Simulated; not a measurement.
**CHBS (triplet): correlated methods under varied settings at distance C2–H4 = 1.177 Å**

What do other methods and options give for CHBS (triplet) at this geometry, and how long do they take?

Computed with an electronic-structure code, Gaussian basis. Level: the settings change from run to run.

19 further runs of the same task are left out: 2 for a mislabelled method, 13 that didn't finish, 4 set aside as unsound or not needed.

### Step 1. What is computed

The geometry derives from a PBE0/def2-TZVP stationary point (not a proven minimum). One bond is set to the value named and the two fragments are kept rigid.

4 atoms, charge 0, spin multiplicity 3.

Atoms are counted from 1 here; the program's logs count them from 0.

Bond lengths: B1–C2 1.415 Å, B1–S3 1.834 Å, C2–S3 1.766 Å, C2–H4 1.177 Å. Angles: C2–B1–S3 64.4°, B1–C2–S3 69.4°, B1–C2–H4 162.5°, S3–C2–H4 128.1°, B1–S3–C2 46.2°.

Geometry (Å):

```
B     0.00000   -0.94244    0.80475
C     0.00000    0.45480    1.02599
S     0.00000    0.09999   -0.70441
H     0.00000    1.50792    1.55160
```

### Step 2. CCSD on ROHF/STO-3G

Contents of in.yaml:

```yaml
crystal:
  periodic: [false, false, false]
  atoms:
    - {symbol: B, position_ang: [0.000000, -0.942435, 0.804749]}
    - {symbol: C, position_ang: [0.000000, 0.454800, 1.025995]}
    - {symbol: S, position_ang: [0.000000, 0.099993, -0.704412]}
    - {symbol: H, position_ang: [0.000000, 1.507924, 1.551600]}
basis:
  gaussian: {orbitals: STO-3G}
magnetization: {spin_polarized: false, initial_magnetization: 2}
correlation: {method: ccsd, electrons: valence}
```

The run is started by

```console
dft run in.yaml --threads 1 --pin off --events-out ev --progress --plain --max-ram 2393MiB
```

The program printed, cut to the lines that bear on the results:

```text
Functional definition: HF
  name "HF"
  cite "Fock, Z. Phys. 61, 126 (1930) doi:10.1007/BF01340294"
  parent pbe
[...]
243 factors; integrals over basis functions are off by at most 6.9e-5 eV
[...]
mean field -12391.31321439 eV, -455.3723614951 hartree, gradient 1.5e-6 eV, S^2 2.000000; 0 other end points of the search recorded, 0 dependent functions left out
[...]
7 core orbitals not correlated: weight in the atoms' cores, before any rotation towards them, 1.000 or more for the frozen orbitals, at most 0.000 for the correlated occupied ones
reference -12391.31321439 eV, -455.3723614951 hartree; 8, 6 occupied and 5, 7 virtual orbitals, 243 factors
second order -3.43077906 eV of doubles, -0.03895545 eV of singles
cycle   1  -3.84774203 eV  change   -3.8e-1 eV  update   8.9e-2
[...]
cycle  12  -4.22266625 eV  change   -6.3e-6 eV  update   6.5e-6
Total energy: -12395.53588065 eV, -455.5275416177 hartree
```

Wall time 0.27 s (1 thread of Arm Neoverse V1, shared host).

From the report: correlation -4.2227 eV; T1 0.029; largest double amplitude 0.08.

### Step 3. MP2 on UHF/cc-pVDZ

Edit in.yaml of step 2 so:

```diff
@@ -8,4 +8,5 @@
 basis:
-  gaussian: {orbitals: STO-3G}
-magnetization: {spin_polarized: false, initial_magnetization: 2}
-correlation: {method: ccsd, electrons: valence}
+  gaussian: {orbitals: cc-pVDZ}
+magnetization: {spin_polarized: true, initial_magnetization: 2}
+correlation: {method: mp2, electrons: outside_noble_gas}
+output: {forces: true}
```

The command is unchanged.

The program printed, cut to the lines that bear on the results:

```text
Functional definition: HF
  name "HF"
  cite "Fock, Z. Phys. 61, 126 (1930) doi:10.1007/BF01340294"
  parent pbe
[...]
502 factors; integrals over basis functions are off by at most 1.1e-3 eV
[...]
mean field -12532.22767471 eV, -460.5508723966 hartree, gradient 2.4e-6 eV, S^2 2.029248; 0 other end points of the search recorded, 0 dependent functions left out
7 core orbitals not correlated: weight in the atoms' cores, before any rotation towards them, 1.000 or more for the frozen orbitals, at most 0.000 for the correlated occupied ones
reference -12532.22767471 eV, -460.5508723966 hartree; 8, 6 occupied and 36, 38 virtual orbitals, 502 factors
second order -8.33052012 eV of doubles, -0.00000000 eV of singles
[...]
Total energy: -12540.55819483 eV, -460.8570133645 hartree
Atom 0 at     0.000000    -0.942435     0.804749 Å, force     0.000000    -0.919315     0.722518 eV/Å
Atom 1 at     0.000000     0.454800     1.025995 Å, force    -0.000000     2.824195     1.732869 eV/Å
Atom 2 at     0.000000     0.099993    -0.704412 Å, force    -0.000000     0.462256    -1.246283 eV/Å
Atom 3 at     0.000000     1.507924     1.551600 Å, force     0.000000    -2.367136    -1.209103 eV/Å
Dipole moment:     0.000000     0.207835     0.009505 e Å
```

Run time: 0.96 s. Hardware: 1 thread of Arm Neoverse V1, shared host.

From the report: ⟨S²⟩ of the determinant 2.029 (pure triplet: 2.00).

### Step 4. CCSD(T) on UHF/cc-pVDZ

Edit in.yaml of step 3 so:

```diff
@@ -8,5 +8,5 @@
 basis:
-  gaussian: {orbitals: cc-pVDZ}
+  gaussian: {orbitals: cc-pVDZ, fitting: {mean_field: def2-universal-jkfit}}
 magnetization: {spin_polarized: true, initial_magnetization: 2}
-correlation: {method: mp2, electrons: outside_noble_gas}
-output: {forces: true}
+correlation: {method: ccsd_t, electrons: valence}
+scf: {lower_state_search: light}
```

Launched as before.

The program printed, cut to the lines that bear on the results:

```text
Functional definition: HF
  name "HF"
  cite "Fock, Z. Phys. 61, 126 (1930) doi:10.1007/BF01340294"
  parent pbe
[...]
296 factors; integrals over basis functions are off by at most 2.7e-1 eV
[...]
mean field -12532.22611896 eV, -460.5508152239 hartree, gradient 1.7e-6 eV, S^2 2.029242; 1 other end points of the search recorded, 0 dependent functions left out
determinant -12532.22611896 eV, -460.5508152239 hartree, with singles and doubles -12541.29449564 eV, -460.8840719199 hartree
determinant -12528.77881717 eV, -460.4241292198 hartree, with singles and doubles -12537.61819101 eV, -460.7489702169 hartree
7 core orbitals not correlated: weight in the atoms' cores, before any rotation towards them, 1.000 or more for the frozen orbitals, at most 0.000 for the correlated occupied ones
reference -12532.22611896 eV, -460.5508152239 hartree; 8, 6 occupied and 36, 38 virtual orbitals, 296 factors
second order -8.32959805 eV of doubles, -0.00000000 eV of singles
cycle   1  -9.06825160 eV  change    1.3e-4 eV  update   1.9e-3
[...]
cycle   8  -9.06914908 eV  change    7.4e-6 eV  update   4.6e-6
perturbative correction -0.40952153 eV, -0.0150496388 hartree
Total energy: -12541.70478958 eV, -460.8991499442 hartree
```

It took 2 s on 1 thread of Arm Neoverse V1, shared host.

From the report: ⟨S²⟩ of the determinant 2.029 (pure triplet: 2.00); correlation -9.4787 eV; T1 0.025; largest double amplitude 0.04.

### Step 5. MRCISD+Q(6,4)/6-31G

Contents of in.yaml:

```yaml
crystal:
  periodic: [false, false, false]
  atoms:
    - {symbol: B, position_ang: [0.000000, -0.942435, 0.804749]}
    - {symbol: C, position_ang: [0.000000, 0.454800, 1.025995]}
    - {symbol: S, position_ang: [0.000000, 0.099993, -0.704412]}
    - {symbol: H, position_ang: [0.000000, 1.507924, 1.551600]}
basis:
  gaussian: {orbitals: 6-31G}
magnetization: {spin_polarized: false, initial_magnetization: 2}
correlation: {method: fic_mrcisd_q, electrons: outside_noble_gas, active_space: {window: {electrons: 6, orbitals: 4}}}
scf: {lower_state_search: full}
```

The command is unchanged.

The program printed, cut to the lines that bear on the results:

```text
Functional definition: HF
  name "HF"
  cite "Fock, Z. Phys. 61, 126 (1930) doi:10.1007/BF01340294"
  parent pbe
[...]
425 factors; integrals over basis functions are off by at most 2.4e-4 eV
[...]
mean field -12529.25317974 eV, -460.4415617227 hartree, gradient 2.9e-6 eV, S^2 2.000000; 5 other end points of the search recorded, 0 dependent functions left out
reference -12529.25317974 eV, -460.4415617227 hartree; 15, 13 occupied and 18, 20 virtual orbitals, 425 factors
state -12529.27809806 eV, -460.4424774539 hartree
contracted CI cycle   1: correlation 0.00000000 eV, 0.0000000000 hartree, residual 1.68e1 eV
contracted CI cycle   2: correlation -4.66131964 eV, -0.1713003372 hartree, residual 3.50e0 eV
contracted CI cycle   3: correlation -4.93684206 eV, -0.1814255996 hartree, residual 1.01e0 eV
contracted CI cycle   4: correlation -4.96183415 eV, -0.1823440416 hartree, residual 2.99e-1 eV
contracted CI cycle   5: correlation -4.96406135 eV, -0.1824258897 hartree, residual 9.74e-2 eV
contracted CI cycle   6: correlation -4.96430966 eV, -0.1824350151 hartree, residual 3.42e-2 eV
contracted CI cycle   7: correlation -4.96434048 eV, -0.1824361477 hartree, residual 1.41e-2 eV
contracted CI cycle   8: correlation -4.96434553 eV, -0.1824363334 hartree, residual 5.37e-3 eV
contracted CI cycle   9: correlation -4.96434632 eV, -0.1824363623 hartree, residual 2.02e-3 eV
contracted CI cycle  10: correlation -4.96434642 eV, -0.1824363658 hartree, residual 6.52e-4 eV
state -12529.27809806 eV, -460.4424774539 hartree; corrected -12534.77297955 eV, -460.6444106242 hartree
Total energy: -12534.77297955 eV, -460.6444106242 hartree
```

It took 1.5 s on 1 thread of Arm Neoverse V1, shared host.

From the report: 8 determinants; active occupations 2.00, 2.00, 1.00, 1.00.

### Step 6. CCSDT(Q) on UHF/STO-3G

Contents of in.yaml:

```yaml
crystal:
  periodic: [false, false, false]
  atoms:
    - {symbol: B, position_ang: [0.000000, -0.942435, 0.804749]}
    - {symbol: C, position_ang: [0.000000, 0.454800, 1.025995]}
    - {symbol: S, position_ang: [0.000000, 0.099993, -0.704412]}
    - {symbol: H, position_ang: [0.000000, 1.507924, 1.551600]}
basis:
  gaussian: {orbitals: STO-3G}
magnetization: {spin_polarized: true, initial_magnetization: 2}
correlation: {method: ccsdt_q, electrons: outside_noble_gas}
output: {forces: true}
```

Same command.

The program printed, cut to the lines that bear on the results:

```text
Functional definition: HF
  name "HF"
  cite "Fock, Z. Phys. 61, 126 (1930) doi:10.1007/BF01340294"
  parent pbe
[...]
356 factors; integrals over basis functions are off by at most 4.3e-8 eV
[...]
mean field -12391.41143162 eV, -455.3759709118 hartree, gradient 1.5e-6 eV, S^2 2.021790; 0 other end points of the search recorded, 0 dependent functions left out
7 core orbitals not correlated: weight in the atoms' cores, before any rotation towards them, 1.000 or more for the frozen orbitals, at most 0.000 for the correlated occupied ones
reference -12391.41143162 eV, -455.3759709118 hartree; 8, 6 occupied and 5, 7 virtual orbitals, 356 factors
second order -3.28110595 eV of doubles, -0.00000000 eV of singles
cycle   1  -3.68455803 eV  change   -4.0e-1 eV  update   1.0e-1
[...]
cycle  19  -4.28179650 eV  change    5.2e-7 eV  update   2.5e-7
perturbative correction -0.01124243 eV, -0.0004131518 hartree
[...]
Total energy: -12395.70447055 eV, -455.5337371825 hartree
Atom 0 at     0.000000    -0.942435     0.804749 Å, force     0.000000    -0.736849     0.526233 eV/Å
Atom 1 at     0.000000     0.454800     1.025995 Å, force    -0.000000     2.910281     2.176240 eV/Å
Atom 2 at     0.000000     0.099993    -0.704412 Å, force     0.000000     0.113851    -1.665649 eV/Å
Atom 3 at     0.000000     1.507924     1.551600 Å, force     0.000000    -2.287283    -1.036824 eV/Å
Dipole moment:    -0.000000     0.131067    -0.133997 e Å
```

Run time: 12 s. Hardware: 1 thread of Arm Neoverse V1, shared host; peak memory 0.28 GiB.

From the report: ⟨S²⟩ of the determinant 2.022 (pure triplet: 2.00); correlation -4.2930 eV; T1 0.032; largest double amplitude 0.09.

### Step 7. HF/cc-pVDZ

Edit in.yaml of step 6 so:

```diff
@@ -8,5 +8,5 @@
 basis:
-  gaussian: {orbitals: STO-3G}
-magnetization: {spin_polarized: true, initial_magnetization: 2}
-correlation: {method: ccsdt_q, electrons: outside_noble_gas}
-output: {forces: true}
+  gaussian: {orbitals: cc-pVDZ}
+magnetization: {spin_polarized: false, initial_magnetization: 2}
+hamiltonian: {xc: hf}
+output: {orbitals: {seedname: orbitals}}
```

The command is unchanged.

The program printed:

```text
Functional definition: HF
  name "HF"
  cite "Fock, Z. Phys. 61, 126 (1930) doi:10.1007/BF01340294"
  parent pbe
  exchange = exact_x
  correlation = 0
502 factors; integrals over basis functions are off by at most 1.1e-3 eV
mean field evaluation 1: about -12530.5160 eV, gradient 1.4e1 eV
mean field evaluation 2: about -12530.6443 eV, gradient 1.4e1 eV
mean field evaluation 4: about -12531.9467 eV, gradient 3.7e0 eV
mean field evaluation 8: about -12532.0267 eV, gradient 3.0e-1 eV
mean field -12532.02771780 eV, -460.5435241156 hartree, gradient 3.5e-5 eV, S^2 2.000000; 0 other end points of the search recorded, 0 dependent functions left out
reference -12532.02771780 eV, -460.5435241156 hartree; 15, 13 occupied and 36, 38 virtual orbitals, 502 factors
Total energy: -12532.02771780 eV, -460.5435241156 hartree
```

Wall time 0.42 s (1 thread of Arm Neoverse V1, shared host).

### Step 8. CCSD(T) on ROHF/cc-pVDZ

Edit in.yaml of step 7 so:

```diff
@@ -10,3 +10,4 @@
 magnetization: {spin_polarized: false, initial_magnetization: 2}
-hamiltonian: {xc: hf}
-output: {orbitals: {seedname: orbitals}}
+correlation: {method: ccsd_t, electrons: outside_noble_gas}
+accuracy: high
+output: {forces: true}
```

The command is unchanged.

The program printed, cut to the lines that bear on the results:

```text
Functional definition: HF
  name "HF"
  cite "Fock, Z. Phys. 61, 126 (1930) doi:10.1007/BF01340294"
  parent pbe
[...]
1128 factors; integrals over basis functions are off by at most 4.0e-9 eV
[...]
mean field -12532.02777771 eV, -460.5435263173 hartree, gradient 1.6e-8 eV, S^2 2.000000; 0 other end points of the search recorded, 0 dependent functions left out
7 core orbitals not correlated: weight in the atoms' cores, before any rotation towards them, 1.000 or more for the frozen orbitals, at most 0.000 for the correlated occupied ones
reference -12532.02777771 eV, -460.5435263173 hartree; 8, 6 occupied and 36, 38 virtual orbitals, 1128 factors
second order -8.52294295 eV of doubles, -0.10850459 eV of singles
cycle   1  -8.87885148 eV  change   -2.4e-1 eV  update   8.7e-2
[...]
cycle  26  -9.25773442 eV  change  -7.9e-10 eV  update   1.1e-9
perturbative correction -0.42277556 eV, -0.0155367154 hartree
[...]
Total energy: -12541.70828769 eV, -460.8992784975 hartree
Atom 0 at     0.000000    -0.942435     0.804749 Å, force    -0.000000    -1.561962     0.532279 eV/Å
Atom 1 at     0.000000     0.454800     1.025995 Å, force     0.000000     3.489787     2.185636 eV/Å
Atom 2 at     0.000000     0.099993    -0.704412 Å, force    -0.000000     0.302902    -1.601622 eV/Å
Atom 3 at     0.000000     1.507924     1.551600 Å, force    -0.000000    -2.230727    -1.116293 eV/Å
Dipole moment:    -0.000000     0.217462     0.021314 e Å
```

Run time: 18 s. Hardware: 1 thread of Arm Neoverse V1, shared host; peak memory 0.31 GiB.

From the report: correlation -9.6805 eV; T1 0.026; largest double amplitude 0.04.

### Step 9. BCCD(T) on ROHF/cc-pVDZ

Edit in.yaml of step 8 so:

```diff
@@ -10,4 +10,3 @@
 magnetization: {spin_polarized: false, initial_magnetization: 2}
-correlation: {method: ccsd_t, electrons: outside_noble_gas}
-accuracy: high
+correlation: {method: bccd_t, electrons: valence}
 output: {forces: true}
```

Same command.

The program printed, cut to the lines that bear on the results:

```text
Functional definition: HF
  name "HF"
  cite "Fock, Z. Phys. 61, 126 (1930) doi:10.1007/BF01340294"
  parent pbe
[...]
502 factors; integrals over basis functions are off by at most 1.1e-3 eV
[...]
mean field -12532.02771780 eV, -460.5435241156 hartree, gradient 2.8e-6 eV, S^2 2.000000; 0 other end points of the search recorded, 0 dependent functions left out
7 core orbitals not correlated: weight in the atoms' cores, before any rotation towards them, 1.000 or more for the frozen orbitals, at most 0.000 for the correlated occupied ones
reference -12532.02771780 eV, -460.5435241156 hartree; 8, 6 occupied and 36, 38 virtual orbitals, 502 factors
second order -8.52291916 eV of doubles, -0.10850458 eV of singles
cycle   1  -8.91067700 eV  change   -2.8e-1 eV  update   8.7e-2
[...]
cycle  16  -9.24432626 eV  change    3.1e-7 eV  update   8.6e-7
perturbative correction -0.43785955 eV, -0.0160910418 hartree
[...]
Total energy: -12541.70990361 eV, -460.8993378815 hartree
Atom 0 at     0.000000    -0.942435     0.804749 Å, force     0.000000    -1.573017     0.523276 eV/Å
Atom 1 at     0.000000     0.454800     1.025995 Å, force    -0.000000     3.506527     2.196447 eV/Å
Atom 2 at     0.000000     0.099993    -0.704412 Å, force    -0.000000     0.295478    -1.605551 eV/Å
Atom 3 at     0.000000     1.507924     1.551600 Å, force    -0.000000    -2.228988    -1.114173 eV/Å
Dipole moment:     0.000000     0.216987     0.022838 e Å
```

Wall time 8.5 s (1 thread of Arm Neoverse V1, shared host); peak memory 0.25 GiB.

From the report: correlation -9.6822 eV; largest double amplitude 0.04.

### Step 10. CCSDT(Q) on UHF/6-31G

Edit in.yaml of step 9 so:

```diff
@@ -8,5 +8,5 @@
 basis:
-  gaussian: {orbitals: cc-pVDZ}
-magnetization: {spin_polarized: false, initial_magnetization: 2}
-correlation: {method: bccd_t, electrons: valence}
+  gaussian: {orbitals: 6-31G}
+magnetization: {spin_polarized: true, initial_magnetization: 2}
+correlation: {method: ccsdt_q, electrons: outside_noble_gas}
 output: {forces: true}
```

The command is unchanged.

The program printed, cut to the lines that bear on the results:

```text
Functional definition: HF
  name "HF"
  cite "Fock, Z. Phys. 61, 126 (1930) doi:10.1007/BF01340294"
  parent pbe
[...]
738 factors; integrals over basis functions are off by at most 1.5e-7 eV
[...]
mean field -12529.37442012 eV, -460.4460172246 hartree, gradient 2.5e-6 eV, S^2 2.020822; 1 other end points of the search recorded, 0 dependent functions left out
determinant -12529.37442012 eV, -460.4460172246 hartree, with singles and doubles -12534.73808098 eV, -460.6431281254 hartree
determinant -12526.00363634 eV, -460.3221432053 hartree, with singles and doubles -12531.10893766 eV, -460.5097595683 hartree
7 core orbitals not correlated: weight in the atoms' cores, before any rotation towards them, 1.000 or more for the frozen orbitals, at most 0.000 for the correlated occupied ones
reference -12529.37442012 eV, -460.4460172246 hartree; 8, 6 occupied and 18, 20 virtual orbitals, 738 factors
second order -4.70014356 eV of doubles, -0.00000000 eV of singles
cycle   1  -4.98775219 eV  change   -2.9e-1 eV  update   1.0e-1
[...]
cycle  17  -5.60783640 eV  change    1.1e-7 eV  update   9.5e-7
perturbative correction -0.01367098 eV, -0.0005023994 hartree
[...]
Total energy: -12534.99592751 eV, -460.6526038104 hartree
Atom 0 at     0.000000    -0.942435     0.804749 Å, force     0.000000    -2.377756     1.801588 eV/Å
Atom 1 at     0.000000     0.454800     1.025995 Å, force    -0.000000     4.116006     4.020256 eV/Å
Atom 2 at     0.000000     0.099993    -0.704412 Å, force    -0.000000     0.666505    -4.799354 eV/Å
Atom 3 at     0.000000     1.507924     1.551600 Å, force    -0.000000    -2.404756    -1.022491 eV/Å
Dipole moment:     0.000000     0.174893     0.097343 e Å
```

It took 87 s on 1 thread of Arm Neoverse V1, shared host; peak memory 1.1 GiB.

From the report: ⟨S²⟩ of the determinant 2.021 (pure triplet: 2.00); correlation -5.6215 eV; T1 0.030; largest double amplitude 0.06.

### Step 11. The runs in one table

Where basis and cores are those of an earlier UCCSDT(Q)/cc-pVDZ run (-12541.7704 eV), and the state is the same kind, the miss against it is given.

```csv
level,correlated,functions,energy (eV),from UCCSDT(Q) (meV),time
CCSD on ROHF/STO-3G,valence,20,-12395.5359,,0.27 s
MP2 on UHF/cc-pVDZ,outside noble gas,51,-12540.5582,1212.2,0.96 s
CCSD(T) on UHF/cc-pVDZ,valence,51,-12541.7048,65.6,2 s
"MRCISD+Q(6,4)/6-31G",outside noble gas,33,-12534.7730,,1.5 s
CCSDT(Q) on UHF/STO-3G,outside noble gas,20,-12395.7045,,12 s
HF/cc-pVDZ,,51,-12532.0277,9742.7,0.42 s
CCSD(T) on ROHF/cc-pVDZ,outside noble gas,51,-12541.7083,62.1,18 s
BCCD(T) on ROHF/cc-pVDZ,valence,51,-12541.7099,60.5,8.5 s
CCSDT(Q) on UHF/6-31G,outside noble gas,33,-12534.9959,,87 s
```

### Step 12. Summary of results

| quantity | value |
| --- | --- |
| runs | 9 |
| quickest | CCSD on ROHF/STO-3G, 0.27 s |
| slowest | CCSDT(Q) on UHF/6-31G, 87 s |

What this shows: Total energies in different bases, with other cores or another treatment of relativity can't be set against each other. CCSDT(Q) on UHF/6-31G took 321 times as long as CCSD on ROHF/STO-3G; the jobs differ in more than the method. Among the correlated runs with a miss given, it spans +60 to +1212 meV. Hartree-Fock, CASSCF and CASCI lack dynamic correlation by design.
